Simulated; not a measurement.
bcc Cs, treated with revPBE (plane waves, PAW).

Run with plane-wave cutoff 520 eV, 14×14×14 k mesh, Fermi–Dirac smearing 0.05 eV, scalar-relativistic PAW data made under PBE.

Equation-of-state points:

```csv
V (Å³/atom),E − E_lowest (meV/atom)
121.419,2.70
124.002,1.17
126.586,0.29
129.169,0.00
131.752,0.25
134.336,0.99
136.919,2.18
```

Question: Estimate the bulk modulus and its pressure derivative from these points.

Answer: V0 = 129.233 Å³/atom, B0 = 1.67 GPa, B′ = 3.5 (fit to the energies at full precision).

Measured, for comparison: bulk modulus 2.11 GPa (corrected for temperature and zero-point phonon effects, our sources range from 2.11 to 2.35; as tabulated in Levämäki et al. (2014), arXiv:1402.3671); equilibrium volume per atom 110.12 Å³/atom (low-temperature or extrapolated to 0 K; zero-point anharmonic expansion removed; as tabulated in Csonka et al. (2009), arXiv:0903.4037). Computed (rounded) less measured: bulk modulus -21 % (-21 % to -29 % over the range), equilibrium volume per atom +17.4 %.

Note: the measured crystal is bcc too, so the too large volume is no matter of phase: revPBE underbinds caesium.

Spin–orbit coupling is not included.

The computed numbers hold no vibrational or temperature effects.
